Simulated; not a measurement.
# AlSiH3 (triplet): B3LYP, BHLYP, CAM-B3LYP over a scan of the distance Al1–H4 along a hydrogen transfer, cc-pVDZ, part 2 of 3

Gaussian basis; cc-pVDZ, all electrons in the functionals. Earlier steps stand in the parts before.

## (11) BHLYP, 1.475 Å

in.yaml reads:

```yaml
crystal:
  periodic: [false, false, false]
  atoms:
    - {symbol: Al, position_ang: [-1.692174, 0.000000, 0.000000]}
    - {symbol: H, position_ang: [-2.485098, 1.373384, 0.000000]}
    - {symbol: H, position_ang: [-2.485098, -1.373384, 0.000000]}
    - {symbol: H, position_ang: [-0.217174, 0.000000, 0.000000]}
    - {symbol: Si, position_ang: [1.811826, 0.000000, 0.000000]}
basis:
  gaussian: {orbitals: cc-pVDZ}
magnetization: {spin_polarized: true, initial_magnetization: 2}
hamiltonian: {xc: {name: BHLYP}}
```

The run is started by

```console
> dft run in.yaml --threads 1 --pin off --events-out ev --progress --plain --max-ram 2393MiB
```

Log (excerpt; [...] marks lines left out):

```text
Functional definition: BHLYP
  name "BHLYP"
  cite "Becke, J. Chem. Phys. 98, 1372 (1993) doi:10.1063/1.464304"
  cite "Becke, Phys. Rev. A 38, 3098 (1988) doi:10.1103/PhysRevA.38.3098"
  cite "Lee, Yang & Parr, Phys. Rev. B 37, 785 (1988) doi:10.1103/PhysRevB.37.785"
[...]
493 factors; integrals over basis functions are off by at most 1.7e-3 eV
[...]
mean field -14519.34833967 eV, -533.5762099152 hartree, gradient 3.1e-5 eV, S^2 2.006685; 1 other end points of the search recorded, 0 dependent functions left out
reference -14519.34849922 eV, -533.5762157783 hartree; 16, 14 occupied and 35, 37 virtual orbitals, 493 factors
Total energy: -14519.34849922 eV, -533.5762157783 hartree
```

Run time: 1.8 s. Hardware: 1 thread of Arm Neoverse V1, shared host.

From the report: ⟨S²⟩ of the determinant 2.007 (pure triplet: 2.00).

## (12) BHLYP, 1.586 Å

in.yaml reads:

```yaml
crystal:
  periodic: [false, false, false]
  atoms:
    - {symbol: Al, position_ang: [-1.694098, 0.000000, 0.000000]}
    - {symbol: H, position_ang: [-2.487021, 1.373384, 0.000000]}
    - {symbol: H, position_ang: [-2.487021, -1.373384, 0.000000]}
    - {symbol: H, position_ang: [-0.108250, 0.000000, 0.000000]}
    - {symbol: Si, position_ang: [1.809902, 0.000000, 0.000000]}
basis:
  gaussian: {orbitals: cc-pVDZ}
magnetization: {spin_polarized: true, initial_magnetization: 2}
hamiltonian: {xc: {name: BHLYP}}
```

Same command.

Log (excerpt; [...] marks lines left out):

```text
Functional definition: BHLYP
  name "BHLYP"
  cite "Becke, J. Chem. Phys. 98, 1372 (1993) doi:10.1063/1.464304"
  cite "Becke, Phys. Rev. A 38, 3098 (1988) doi:10.1103/PhysRevA.38.3098"
  cite "Lee, Yang & Parr, Phys. Rev. B 37, 785 (1988) doi:10.1103/PhysRevB.37.785"
[...]
495 factors; integrals over basis functions are off by at most 1.8e-3 eV
[...]
mean field -14519.48836098 eV, -533.5813556035 hartree, gradient 3.3e-5 eV, S^2 2.007109; 1 other end points of the search recorded, 0 dependent functions left out
reference -14519.48852055 eV, -533.5813614676 hartree; 16, 14 occupied and 35, 37 virtual orbitals, 495 factors
Total energy: -14519.48852055 eV, -533.5813614676 hartree
```

Wall time 1.8 s (1 thread of Arm Neoverse V1, shared host).

From the report: ⟨S²⟩ of the determinant 2.007 (pure triplet: 2.00).

## (13) BHLYP, 1.654 Å

in.yaml reads:

```yaml
crystal:
  periodic: [false, false, false]
  atoms:
    - {symbol: Al, position_ang: [-1.695280, 0.000000, 0.000000]}
    - {symbol: H, position_ang: [-2.488204, 1.373384, 0.000000]}
    - {symbol: H, position_ang: [-2.488204, -1.373384, 0.000000]}
    - {symbol: H, position_ang: [-0.041280, 0.000000, 0.000000]}
    - {symbol: Si, position_ang: [1.808720, 0.000000, 0.000000]}
basis:
  gaussian: {orbitals: cc-pVDZ}
magnetization: {spin_polarized: true, initial_magnetization: 2}
hamiltonian: {xc: {name: BHLYP}}
```

The command is unchanged.

Log (excerpt; [...] marks lines left out):

```text
Functional definition: BHLYP
  name "BHLYP"
  cite "Becke, J. Chem. Phys. 98, 1372 (1993) doi:10.1063/1.464304"
  cite "Becke, Phys. Rev. A 38, 3098 (1988) doi:10.1103/PhysRevA.38.3098"
  cite "Lee, Yang & Parr, Phys. Rev. B 37, 785 (1988) doi:10.1103/PhysRevB.37.785"
[...]
495 factors; integrals over basis functions are off by at most 1.8e-3 eV
[...]
mean field -14519.48649996 eV, -533.5812872122 hartree, gradient 3.5e-5 eV, S^2 2.007359; 1 other end points of the search recorded, 0 dependent functions left out
reference -14519.48665963 eV, -533.5812930800 hartree; 16, 14 occupied and 35, 37 virtual orbitals, 495 factors
Total energy: -14519.48665963 eV, -533.5812930800 hartree
```

It took 1.8 s on 1 thread of Arm Neoverse V1, shared host.

From the report: ⟨S²⟩ of the determinant 2.007 (pure triplet: 2.00).

From 1.586 Å: +0.2 kJ/mol.

## (14) BHLYP, 1.722 Å

in.yaml reads:

```yaml
crystal:
  periodic: [false, false, false]
  atoms:
    - {symbol: Al, position_ang: [-1.696460, 0.000000, 0.000000]}
    - {symbol: H, position_ang: [-2.489384, 1.373384, 0.000000]}
    - {symbol: H, position_ang: [-2.489384, -1.373384, 0.000000]}
    - {symbol: H, position_ang: [0.025540, 0.000000, 0.000000]}
    - {symbol: Si, position_ang: [1.807540, 0.000000, 0.000000]}
basis:
  gaussian: {orbitals: cc-pVDZ}
magnetization: {spin_polarized: true, initial_magnetization: 2}
hamiltonian: {xc: {name: BHLYP}}
```

Launched as before.

Log (excerpt; [...] marks lines left out):

```text
Functional definition: BHLYP
  name "BHLYP"
  cite "Becke, J. Chem. Phys. 98, 1372 (1993) doi:10.1063/1.464304"
  cite "Becke, Phys. Rev. A 38, 3098 (1988) doi:10.1103/PhysRevA.38.3098"
  cite "Lee, Yang & Parr, Phys. Rev. B 37, 785 (1988) doi:10.1103/PhysRevB.37.785"
[...]
495 factors; integrals over basis functions are off by at most 1.7e-3 eV
[...]
mean field -14519.43243810 eV, -533.5793004756 hartree, gradient 4.7e-5 eV, S^2 2.007595; 1 other end points of the search recorded, 0 dependent functions left out
reference -14519.43259798 eV, -533.5793063509 hartree; 16, 14 occupied and 35, 37 virtual orbitals, 495 factors
Total energy: -14519.43259798 eV, -533.5793063509 hartree
```

It took 1.8 s on 1 thread of Arm Neoverse V1, shared host.

From the report: ⟨S²⟩ of the determinant 2.008 (pure triplet: 2.00).

From 1.586 Å: +5.4 kJ/mol.

## (15) BHLYP, 1.791 Å

in.yaml reads:

```yaml
crystal:
  periodic: [false, false, false]
  atoms:
    - {symbol: Al, position_ang: [-1.697657, 0.000000, 0.000000]}
    - {symbol: H, position_ang: [-2.490581, 1.373384, 0.000000]}
    - {symbol: H, position_ang: [-2.490581, -1.373384, 0.000000]}
    - {symbol: H, position_ang: [0.093343, 0.000000, 0.000000]}
    - {symbol: Si, position_ang: [1.806343, 0.000000, 0.000000]}
basis:
  gaussian: {orbitals: cc-pVDZ}
magnetization: {spin_polarized: true, initial_magnetization: 2}
hamiltonian: {xc: {name: BHLYP}}
```

Launched as before.

Log (excerpt; [...] marks lines left out):

```text
Functional definition: BHLYP
  name "BHLYP"
  cite "Becke, J. Chem. Phys. 98, 1372 (1993) doi:10.1063/1.464304"
  cite "Becke, Phys. Rev. A 38, 3098 (1988) doi:10.1103/PhysRevA.38.3098"
  cite "Lee, Yang & Parr, Phys. Rev. B 37, 785 (1988) doi:10.1103/PhysRevB.37.785"
[...]
495 factors; integrals over basis functions are off by at most 1.6e-3 eV
[...]
mean field -14519.33117943 eV, -533.5755792880 hartree, gradient 4.5e-5 eV, S^2 2.007821; 1 other end points of the search recorded, 0 dependent functions left out
reference -14519.33133958 eV, -533.5755851732 hartree; 16, 14 occupied and 35, 37 virtual orbitals, 495 factors
Total energy: -14519.33133958 eV, -533.5755851732 hartree
```

Run time: 1.9 s. Hardware: 1 thread of Arm Neoverse V1, shared host.

From the report: ⟨S²⟩ of the determinant 2.008 (pure triplet: 2.00).

From 1.586 Å: +15.2 kJ/mol.

## (16) BHLYP, 1.859 Å

in.yaml reads:

```yaml
crystal:
  periodic: [false, false, false]
  atoms:
    - {symbol: Al, position_ang: [-1.698837, 0.000000, 0.000000]}
    - {symbol: H, position_ang: [-2.491761, 1.373384, 0.000000]}
    - {symbol: H, position_ang: [-2.491761, -1.373384, 0.000000]}
    - {symbol: H, position_ang: [0.160163, 0.000000, 0.000000]}
    - {symbol: Si, position_ang: [1.805163, 0.000000, 0.000000]}
basis:
  gaussian: {orbitals: cc-pVDZ}
magnetization: {spin_polarized: true, initial_magnetization: 2}
hamiltonian: {xc: {name: BHLYP}}
```

The command is unchanged.

Log (excerpt; [...] marks lines left out):

```text
Functional definition: BHLYP
  name "BHLYP"
  cite "Becke, J. Chem. Phys. 98, 1372 (1993) doi:10.1063/1.464304"
  cite "Becke, Phys. Rev. A 38, 3098 (1988) doi:10.1103/PhysRevA.38.3098"
  cite "Lee, Yang & Parr, Phys. Rev. B 37, 785 (1988) doi:10.1103/PhysRevB.37.785"
[...]
495 factors; integrals over basis functions are off by at most 1.4e-3 eV
[...]
mean field -14519.18792755 eV, -533.5703148784 hartree, gradient 4.3e-5 eV, S^2 2.008047; 1 other end points of the search recorded, 0 dependent functions left out
reference -14519.18808786 eV, -533.5703207696 hartree; 16, 14 occupied and 35, 37 virtual orbitals, 495 factors
Total energy: -14519.18808786 eV, -533.5703207696 hartree
```

Wall time 1.8 s (1 thread of Arm Neoverse V1, shared host).

From the report: ⟨S²⟩ of the determinant 2.008 (pure triplet: 2.00).

From 1.586 Å: +29.0 kJ/mol.

## (17) BHLYP, 1.927 Å

in.yaml reads:

```yaml
crystal:
  periodic: [false, false, false]
  atoms:
    - {symbol: Al, position_ang: [-1.700017, 0.000000, 0.000000]}
    - {symbol: H, position_ang: [-2.492941, 1.373384, 0.000000]}
    - {symbol: H, position_ang: [-2.492941, -1.373384, 0.000000]}
    - {symbol: H, position_ang: [0.226983, 0.000000, 0.000000]}
    - {symbol: Si, position_ang: [1.803983, 0.000000, 0.000000]}
basis:
  gaussian: {orbitals: cc-pVDZ}
magnetization: {spin_polarized: true, initial_magnetization: 2}
hamiltonian: {xc: {name: BHLYP}}
```

Same command.

Log (excerpt; [...] marks lines left out):

```text
Functional definition: BHLYP
  name "BHLYP"
  cite "Becke, J. Chem. Phys. 98, 1372 (1993) doi:10.1063/1.464304"
  cite "Becke, Phys. Rev. A 38, 3098 (1988) doi:10.1103/PhysRevA.38.3098"
  cite "Lee, Yang & Parr, Phys. Rev. B 37, 785 (1988) doi:10.1103/PhysRevB.37.785"
[...]
495 factors; integrals over basis functions are off by at most 1.2e-3 eV
[...]
mean field -14518.99904868 eV, -533.5633737081 hartree, gradient 4.7e-5 eV, S^2 2.008309; 1 other end points of the search recorded, 0 dependent functions left out
reference -14518.99920880 eV, -533.5633795921 hartree; 16, 14 occupied and 35, 37 virtual orbitals, 495 factors
Total energy: -14518.99920880 eV, -533.5633795921 hartree
```

It took 1.9 s on 1 thread of Arm Neoverse V1, shared host.

From the report: ⟨S²⟩ of the determinant 2.008 (pure triplet: 2.00).

From 1.586 Å: +47.2 kJ/mol.

## (18) BHLYP, 1.996 Å

in.yaml reads:

```yaml
crystal:
  periodic: [false, false, false]
  atoms:
    - {symbol: Al, position_ang: [-1.701214, 0.000000, 0.000000]}
    - {symbol: H, position_ang: [-2.494138, 1.373384, 0.000000]}
    - {symbol: H, position_ang: [-2.494138, -1.373384, 0.000000]}
    - {symbol: H, position_ang: [0.294786, 0.000000, 0.000000]}
    - {symbol: Si, position_ang: [1.802786, 0.000000, 0.000000]}
basis:
  gaussian: {orbitals: cc-pVDZ}
magnetization: {spin_polarized: true, initial_magnetization: 2}
hamiltonian: {xc: {name: BHLYP}}
```

The command is unchanged.

Log (excerpt; [...] marks lines left out):

```text
Functional definition: BHLYP
  name "BHLYP"
  cite "Becke, J. Chem. Phys. 98, 1372 (1993) doi:10.1063/1.464304"
  cite "Becke, Phys. Rev. A 38, 3098 (1988) doi:10.1103/PhysRevA.38.3098"
  cite "Lee, Yang & Parr, Phys. Rev. B 37, 785 (1988) doi:10.1103/PhysRevB.37.785"
[...]
495 factors; integrals over basis functions are off by at most 1.4e-3 eV
[...]
mean field -14518.75283308 eV, -533.5543254516 hartree, gradient 2.4e-5 eV, S^2 2.008668; 2 other end points of the search recorded, 0 dependent functions left out
reference -14518.75299247 eV, -533.5543313089 hartree; 16, 14 occupied and 35, 37 virtual orbitals, 495 factors
Total energy: -14518.75299247 eV, -533.5543313089 hartree
```

Wall time 2.2 s (1 thread of Arm Neoverse V1, shared host).

From the report: ⟨S²⟩ of the determinant 2.009 (pure triplet: 2.00).

From 1.586 Å: +71.0 kJ/mol.

## (19) BHLYP, 2.064 Å

in.yaml reads:

```yaml
crystal:
  periodic: [false, false, false]
  atoms:
    - {symbol: Al, position_ang: [-1.702394, 0.000000, 0.000000]}
    - {symbol: H, position_ang: [-2.495318, 1.373384, 0.000000]}
    - {symbol: H, position_ang: [-2.495318, -1.373384, 0.000000]}
    - {symbol: H, position_ang: [0.361606, 0.000000, 0.000000]}
    - {symbol: Si, position_ang: [1.801606, 0.000000, 0.000000]}
basis:
  gaussian: {orbitals: cc-pVDZ}
magnetization: {spin_polarized: true, initial_magnetization: 2}
hamiltonian: {xc: {name: BHLYP}}
```

Launched as before.

Log (excerpt; [...] marks lines left out):

```text
Functional definition: BHLYP
  name "BHLYP"
  cite "Becke, J. Chem. Phys. 98, 1372 (1993) doi:10.1063/1.464304"
  cite "Becke, Phys. Rev. A 38, 3098 (1988) doi:10.1103/PhysRevA.38.3098"
  cite "Lee, Yang & Parr, Phys. Rev. B 37, 785 (1988) doi:10.1103/PhysRevB.37.785"
[...]
495 factors; integrals over basis functions are off by at most 1.0e-3 eV
[...]
mean field -14518.44256594 eV, -533.5429233446 hartree, gradient 8.5e-6 eV, S^2 2.009178; 4 other end points of the search recorded, 0 dependent functions left out
reference -14518.44272422 eV, -533.5429291611 hartree; 16, 14 occupied and 35, 37 virtual orbitals, 495 factors
Total energy: -14518.44272422 eV, -533.5429291611 hartree
```

It took 2.8 s on 1 thread of Arm Neoverse V1, shared host.

From the report: ⟨S²⟩ of the determinant 2.009 (pure triplet: 2.00).

From 1.586 Å: +100.9 kJ/mol.

## (20) CAM-B3LYP, 1.475 Å

in.yaml reads:

```yaml
crystal:
  periodic: [false, false, false]
  atoms:
    - {symbol: Al, position_ang: [-1.692174, 0.000000, 0.000000]}
    - {symbol: H, position_ang: [-2.485098, 1.373384, 0.000000]}
    - {symbol: H, position_ang: [-2.485098, -1.373384, 0.000000]}
    - {symbol: H, position_ang: [-0.217174, 0.000000, 0.000000]}
    - {symbol: Si, position_ang: [1.811826, 0.000000, 0.000000]}
basis:
  gaussian: {orbitals: cc-pVDZ}
magnetization: {spin_polarized: true, initial_magnetization: 2}
hamiltonian: {xc: {name: CAM-B3LYP}}
```

Launched as before.

Log (excerpt; [...] marks lines left out):

```text
Functional definition: CAM-B3LYP
  name "CAM-B3LYP"
  cite "Yanai, Tew & Handy, Chem. Phys. Lett. 393, 51 (2004) doi:10.1016/j.cplett.2004.06.011"
  cite "Iikura, Tsuneda, Yanai & Hirao, J. Chem. Phys. 115, 3540 (2001) doi:10.1063/1.1383587"
  cite "Becke, Phys. Rev. A 38, 3098 (1988) doi:10.1103/PhysRevA.38.3098"
  cite "Lee, Yang & Parr, Phys. Rev. B 37, 785 (1988) doi:10.1103/PhysRevB.37.785"
[...]
493 factors; integrals over basis functions are off by at most 1.7e-3 eV
203 factors; integrals over basis functions are off by at most 2.1e-5 eV
[...]
mean field -14519.28882706 eV, -533.5740228672 hartree, gradient 3.8e-5 eV, S^2 2.005250; 2 other end points of the search recorded, 0 dependent functions left out
reference -14519.28894148 eV, -533.5740270720 hartree; 16, 14 occupied and 35, 37 virtual orbitals, 493 factors
Total energy: -14519.28894148 eV, -533.5740270720 hartree
```

It took 2.6 s on 1 thread of Arm Neoverse V1, shared host.

From the report: ⟨S²⟩ of the determinant 2.005 (pure triplet: 2.00).

(Part 2 of 3 ends here.)
